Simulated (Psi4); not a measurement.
# CH2N2 (SMILES N#CN) at B3LYP/def2-TZVP, part 2 of 2

Psi4 1.11.

## Step 3: The distorted shape: a single-point energy at B3LYP/def2-TZVP

Input file ch2n2.in:

```
memory 2200 mb

molecule system {
  N      0.515226    -1.521827     1.650041
  C      0.284156    -0.775087     0.800881
  N     -0.007960     0.313840    -0.518670
  H     -0.900000     0.205110    -0.976640
  H      0.243420     1.275350    -0.346570
  symmetry c1
  no_reorient
  no_com
}

set puream true
set e_convergence 1e-09
set d_convergence 1e-08
set scf_type pk
set dft_radial_points 99
set dft_spherical_points 590

e, wfn = energy("b3lyp/def2-TZVP", return_wfn=True)
print_variables()
```

Launch:

```console
$ psi4 ch2n2.in ch2n2.out -n 1
```

ch2n2.out:

```text
Psi4 1.11 release

   => Loading Basis Set <=

    Name: DEF2-TZVP
    Role: ORBITAL
    Keyword: BASIS

         ---------------------------------------------------------
                                   SCF
                              RKS Reference
                        1 Threads,   2098 MiB Core
         ---------------------------------------------------------

  ==> Geometry <==

    Molecular point group: c1
    Full point group: C1

    Geometry (in Angstrom), charge = 0, multiplicity = 1:

       Center              X                  Y                   Z               Mass
    ------------   -----------------  -----------------  -----------------  -----------------
         N            0.515226000000    -1.521827000000     1.650041000000    14.003074004430
         C            0.284156000000    -0.775087000000     0.800881000000    12.000000000000
         N           -0.007960000000     0.313840000000    -0.518670000000    14.003074004430
         H           -0.900000000000     0.205110000000    -0.976640000000     1.007825032230
         H            0.243420000000     1.275350000000    -0.346570000000     1.007825032230

  Running in c1 symmetry.

  Rotational constants: A =      8.81484  B =      0.17290  C =      0.17121 [cm^-1]
  Rotational constants: A = 264262.20558  B =   5183.41753  C =   5132.89385 [MHz]
  Nuclear repulsion =   53.547370519131967

  Charge       = 0
  Multiplicity = 1
  Electrons    = 22
  Nalpha       = 11
  Nbeta        = 11

  ==> Algorithm <==

  SCF Algorithm Type is PK.
  DIIS enabled.
  MOM disabled.
  Fractional occupation disabled.
  Guess Type is SAD.
  Energy threshold   = 1.00e-09
  Density threshold  = 1.00e-08
  Integral threshold = 1.00e-12

  ==> Primary Basis <==

  Basis Set: DEF2-TZVP
    Blend: DEF2-TZVP
    Number of shells: 41
    Number of basis functions: 105
    Number of Cartesian functions: 120
    Spherical Harmonics?: true
    Max angular momentum: 3

  ==> DFT Potential <==

   => LibXC <=

    Version 7.1.2

   => Composite Functional: B3LYP <=

    B3LYP Hyb-GGA Exchange-Correlation Functional

    Deriv               =              1
    GGA                 =           TRUE
    Meta                =          FALSE

    Exchange Hybrid     =           TRUE
    MP2 Hybrid          =          FALSE

   => Exchange Functionals <=

    0.0800   Slater exchange
    0.7200         Becke 88

   => Exact (HF) Exchange <=

    0.2000               HF

   => Correlation Functionals <=

    0.1900   Vosko, Wilk & Nusair (VWN5_RPA)
    0.8100   Lee, Yang & Parr

   => LibXC Density Thresholds  <==

    XC_HYB_GGA_XC_B3LYP:  1.00E-15

   => Molecular Quadrature <=

    Radial Scheme          =       TREUTLER
    Pruning Scheme         =           NONE
    Nuclear Scheme         =       TREUTLER

    Blocking Scheme        =         OCTREE
    BS radius alpha        =              1
    Pruning alpha          =              1
    Radial Points          =             99
    Spherical Points       =            590
    Total Points           =         280509
    Total Blocks           =           2091
    Max Points             =            256
    Max Functions          =            103
    Weights Tolerance      =       1.00E-15

  ==> Integral Setup <==

  Using in-core PK algorithm.
   Calculation information:
      Number of atoms:                   5
      Number of AO shells:              41
      Number of primitives:             72
      Number of atomic orbitals:       120
      Number of basis functions:       105

      Integral cutoff                 1.00e-12
      Number of threads:                 1

  Performing in-core PK
  Using 30974790 doubles for integral storage.
  We computed 343308 shell quartets total.
  Whereas there are 371091 unique shell quartets.

  ==> DiskJK: Disk-Based J/K Matrices <==

    J tasked:                  Yes
    K tasked:                  Yes
    wK tasked:                  No
    Memory [MiB]:              927
    Schwarz Cutoff:          1E-12

  Cached 50.0% of DFT collocation blocks in 0.346 [GiB].

  Minimum eigenvalue in the overlap matrix is 4.5642987689E-04.
  Reciprocal condition number of the overlap matrix is 7.6026642402E-05.
    Using symmetric orthogonalization.

  ==> Pre-Iterations <==

  SCF Guess: Superposition of Atomic Densities via on-the-fly atomic UHF (no occupation information).

   -------------------------
    Irrep   Nso     Nmo
   -------------------------
     A        105     105
   -------------------------
    Total     105     105
   -------------------------

  ==> Iterations <==

                        Total Energy        Delta E     RMS |[F,P]|

   @RKS iter SAD:  -147.91762788451345   -1.47918e+02   0.00000e+00
   @RKS iter   1:  -148.49166209345242   -5.74034e-01   8.12186e-03 DIIS/ADIIS
   @RKS iter   2:  -147.96546060009845    5.26201e-01   1.25819e-02 DIIS/ADIIS
   @RKS iter   3:  -148.72065524232795   -7.55195e-01   3.42727e-03 DIIS/ADIIS
   @RKS iter   4:  -148.77604041733710   -5.53852e-02   1.01465e-03 DIIS/ADIIS
   @RKS iter   5:  -148.77963301380038   -3.59260e-03   4.61096e-04 DIIS/ADIIS
   @RKS iter   6:  -148.78077592312803   -1.14291e-03   4.83717e-05 DIIS
   @RKS iter   7:  -148.78078844094176   -1.25178e-05   1.02749e-05 DIIS
   @RKS iter   8:  -148.78078894997657   -5.09035e-07   1.21000e-06 DIIS
   @RKS iter   9:  -148.78078895669753   -6.72097e-09   2.30907e-07 DIIS
   @RKS iter  10:  -148.78078895695450   -2.56961e-10   5.01282e-08 DIIS
   @RKS iter  11:  -148.78078895696834   -1.38414e-11   4.09159e-09 DIIS
  Energy and wave function converged.

  ==> Post-Iterations <==

   Electrons on quadrature grid:
      Ntotal   =   21.9999999790 ; deviation = -2.095e-08

    Orbital Energies [Eh]
    ---------------------

    Doubly Occupied:

       1A    -14.394958     2A    -14.336844     3A    -10.268090
       4A     -0.929593     5A     -0.888830     6A     -0.542567
       7A     -0.534809     8A     -0.388280     9A     -0.376971
      10A     -0.364038    11A     -0.305219

    Virtual:

      12A     -0.070763    13A      0.015943    14A      0.030353
      15A      0.038484    16A      0.071595    17A      0.133349
      18A      0.227013    19A      0.232128    20A      0.245822
      21A      0.309108    22A      0.348144    23A      0.369200
      24A      0.371211    25A      0.440882    26A      0.462407
      27A      0.474501    28A      0.487212    29A      0.573594
      30A      0.637704    31A      0.639015    32A      0.667292
      33A      0.755159    34A      0.792360    35A      0.796267
      36A      1.111840    37A      1.116542    38A      1.193704
      39A      1.201506    40A      1.224817    41A      1.268847
      42A      1.277174    43A      1.300118    44A      1.382586
      45A      1.393024    46A      1.460327    47A      1.596283
      48A      1.619158    49A      1.649390    50A      1.784103
      51A      1.826525    52A      1.857866    53A      1.914907
      54A      1.940541    55A      2.121488    56A      2.141651
      57A      2.248942    58A      2.318556    59A      2.410492
      60A      2.420129    61A      2.455560    62A      2.496782
      63A      2.635611    64A      2.637373    65A      2.707969
      66A      2.760079    67A      2.891045    68A      2.909325
      69A      2.915225    70A      2.946834    71A      2.964189
      72A      3.106336    73A      3.156235    74A      3.254030
      75A      3.262270    76A      3.350888    77A      3.375731
      78A      3.916136    79A      3.958791    80A      3.959138
      81A      4.126973    82A      4.265515    83A      4.270108
      84A      4.408337    85A      4.453560    86A      4.475514
      87A      4.585781    88A      4.588443    89A      4.618947
      90A      4.648213    91A      4.666936    92A      4.786500
      93A      4.796697    94A      5.038653    95A      5.069623
      96A      5.193689    97A      5.227754    98A      5.492213
      99A      5.579319   100A      5.615414   101A      5.674171
     102A      6.047404   103A     22.279025   104A     31.697539
     105A     32.046774

    Final Occupation by Irrep:
              A
    DOCC [    11 ]
    NA   [    11 ]
    NB   [    11 ]

  @RKS Final Energy:  -148.78078895696834

   => Energetics <=

    Nuclear Repulsion Energy =             53.5473705191319667
    One-Electron Energy =                -306.4704418291735237
    Two-Electron Energy =                 120.1607303388489925
    DFT Exchange-Correlation Energy =     -16.0184479857757687
    Empirical Dispersion Energy =           0.0000000000000000
    VV10 Nonlocal Energy =                  0.0000000000000000
    Total Energy =                       -148.7807889569683368

Computation Completed

Properties will be evaluated at   0.000000,   0.000000,   0.000000 [a0]

Properties computed using the SCF density matrix

 Multipole Moments:

 ------------------------------------------------------------------------------------
     Multipole            Electronic (a.u.)      Nuclear  (a.u.)        Total (a.u.)
 ------------------------------------------------------------------------------------

 L = 1.  Multiply by 2.5417464519 to convert [e a0] to [Debye]
 Dipole X            :         -9.2979913            8.6912624           -0.6067288
 Dipole Y            :         23.1536029          -21.9699011            1.1837017
 Dipole Z            :        -22.4556562           21.5460393           -0.9096169
 Magnitude           :                                                    1.6114194

 ------------------------------------------------------------------------------------

	total time  =          9 seconds =       0.15 minutes

  Variable Map:
  ----------------------------------------------------------------------------
  "CURRENT ENERGY"              =>    -148.780788956968
  "CURRENT REFERENCE ENERGY"    =>    -148.780788956968
  "DD SOLVATION ENERGY"         =>       0.000000000000
  "DFT FUNCTIONAL TOTAL ENERGY" =>    -148.780788956968
  "DFT TOTAL ENERGY"            =>    -148.780788956968
  "DFT VV10 ENERGY"             =>       0.000000000000
  "DFT XC ENERGY"               =>     -16.018447985776
  "GRID ELECTRONS ALPHA"        =>      10.999999989524
  "GRID ELECTRONS BETA"         =>      10.999999989524
  "GRID ELECTRONS TOTAL"        =>      21.999999979048
  "NUCLEAR REPULSION ENERGY"    =>      53.547370519132
  "ONE-ELECTRON ENERGY"         =>    -306.470441829174
  "PCM POLARIZATION ENERGY"     =>       0.000000000000
  "PE ENERGY"                   =>       0.000000000000
  "SCF ITERATION ENERGY"        =>    -148.780788956968
  "SCF ITERATIONS"              =>      11.000000000000
  "SCF TOTAL ENERGY"            =>    -148.780788956968
  "TWO-ELECTRON ENERGY"         =>     120.160730338849
  "XC GRID RADIAL POINTS"       =>      99.000000000000
  "XC GRID SPHERICAL POINTS"    =>     590.000000000000
  "XC GRID TOTAL POINTS"        =>  280509.000000000000

  Array Variable Map:
  ----------------------------------------------------------------------------
  "CURRENT DIPOLE"              =>      -0.606728848020 ... -0.909616863682 1 by 3
  "SCF DIPOLE"                  =>      -0.606728848020 ... -0.909616863682 1 by 3
  "SCF TOTAL ENERGIES"          =>    -147.917627884513 ... -148.780788956968 1 by 12

    Psi4 run time: 0:00:09.27
```

Wall time 10 s (1 thread of Intel Xeon 6975P-C (Granite Rapids), shared host); peak memory 0.81 GiB.

## Step 4: What came out

What follows sums up all 2 parts.

Level: B3LYP/def2-TZVP.

| quantity | value |
| --- | --- |
| first shape: total energy | -148.84968 Eh |
| first shape: dipole moment | 4.66 D |
| first shape: HOMO energy | -7.78 eV |
| first shape: LUMO energy | -0.24 eV |
| first shape: HOMO–LUMO gap | 7.54 eV |
| first shape: largest force on an atom | 0.171 eV/Å |
| distorted shape: total energy | -148.78079 Eh |
| distorted shape: dipole moment | 4.10 D |
| distorted shape: HOMO energy | -8.31 eV |
| distorted shape: LUMO energy | -1.93 eV |
| distorted shape: HOMO–LUMO gap | 6.38 eV |
| energy change with the C2–N3 bond stretched from 1.335 to 1.736 Å | 1.875 eV |

What this shows: With the C2–N3 bond stretched from 1.335 to 1.736 Å the energy rises by 1.87 eV (181 kJ/mol). The first shape isn't relaxed at this level, so the change isn't measured from a minimum. Experiment gives 4.32 D for the dipole moment (NIST CCCBDB), so the computed value is 0.34 D (8 %) too high.
